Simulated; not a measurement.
## Y: computed property card

Y:
```cif
data_Y2
_chemical_formula_sum 'Y2'
_space_group_name_H-M_alt 'P 1'
_space_group_IT_number 1
_cell_length_a 3.60594
_cell_length_b 3.60594
_cell_length_c 5.59193
_cell_angle_alpha 90.000
_cell_angle_beta 90.000
_cell_angle_gamma 120.000
loop_
_space_group_symop_operation_xyz
  'x, y, z'
loop_
_atom_site_label
_atom_site_type_symbol
_atom_site_fract_x
_atom_site_fract_y
_atom_site_fract_z
_atom_site_occupancy
Y1 Y 0.33333 0.66667 0.75000 1
Y2 Y 0.66667 0.33333 0.25000 1
```

Space group P6_3/mmc (No. 194), hcp (Mg type); conventional cell a = b = 3.606 Å, c = 5.592 Å, α = β = 90.00°, γ = 120.00°.

Method: plane-wave PAW PBE+D3(BJ). Structure relaxed to zero pressure with the same functional. Other levels are named where they apply.

**Cell and energy**

```json
{
  "volume_per_atom": "31.48 Å³",
  "density": "4.69 g/cm³"
}
```

**Electronic structure**

```json
{
 "electronic_character": "metallic (no gap)",
 "Density of states at the Fermi level": "2.0 states/eV per atom (mean over ±0.08 eV)"
}
```

**Mechanics**

```json
{
 "Bulk modulus (Birch–Murnaghan fit)": "422 kbar",
 "Pressure derivative B′": "2.8"
}
```

Measured values beside these (the calculation is for a static lattice, so differences also hold thermal and zero-point effects unless the basis says static lattice):

```tsv
quantity	measured	PBE+D3(BJ)	basis and source
V (Å³/atom)	32.95	31.48	static lattice; 0 K; as given in K. Lejaeghere, V. Van Speybroeck, G. Van Oost et al., Critical reviews in solid state and materials sciences (2013), arXiv:1204.2733
B₀ (GPa)	41.7	42.2	static lattice; 0 K; zero-point energy and finite temperature contributions removed; as given in Vázquez-Parga, Fernández-Martínez, Viñes, J. Chem. Theory Comput. (2023), doi:10.1021/acs.jctc.3c00612
```

The cell was relaxed with PBE+D3(BJ) under the symmetry of its start. The run is not spin-polarised. The pairwise dispersion correction was not fitted to metals. Axis ratios of metals converge slowly with the k-mesh, so a and c are less sure than the volume. Spin–orbit coupling is left out wherever it is not named.

Potentials: the later of the program's two PAW sets.
